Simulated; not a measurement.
In PBEsol (plane waves, PAW), Zn in the hcp (Mg type) structure (P6_3/mmc) relaxes to a = 2.588 Å, c = 4.928 Å.

Electronic character: metallic (no gap).

The relaxed-ion elastic constants in GPa are C11 = 212, C12 = 54.7, C13 = 55.8, C33 = 73.1, C44 = 35.4. The elastic constants imply a Debye temperature near 336 K. The highest mode at Γ lies at 138 cm⁻¹.

Measured, for comparison: V (Å³/atom) 14.86 [static lattice; 0 K; as given in K. Lejaeghere, V. Van Speybroeck, G. Van Oost et al., Critical reviews in solid state and materials sciences (2013), arXiv:1204.2733] against 14.29; C11 (GPa) 177 [0 K or low temperature; 0 K; as given in Musanna Galib, Okan K. Orhan, Mauricio Ponga, The Journal of Physical Chemistry C (2023), arXiv:2209.08184] against 212; C12 (GPa) 34.8 [0 K or low temperature; 0 K; as given in Musanna Galib, Okan K. Orhan, Mauricio Ponga, The Journal of Physical Chemistry C (2023), arXiv:2209.08184] against 54.7. The calculation is for a static lattice.

The cell keeps a stress of up to 0.3 GPa. Symmetry was held in the PBEsol relaxation; of distortions, only those at the zone centre were tested. As this level gives no gap, shear constants depend on the k-mesh and smearing (Fermi–Dirac, 0.1 eV here). As this level gives no gap, phonon frequencies hold no LO–TO term and depend on the k-mesh and smearing (Fermi–Dirac, 0.1 eV here). Axis ratios of metals converge slowly with the k-mesh, so a and c are less sure than the volume. On the denser mesh and wider smearing of the elastic run this cell carries a stress of 0.7 GPa.

Potentials: the earlier of the program's two PAW sets. The files were generated under PBE; for other functionals the program regenerates the frozen cores, and for LDA and PBEsol the local potential too.
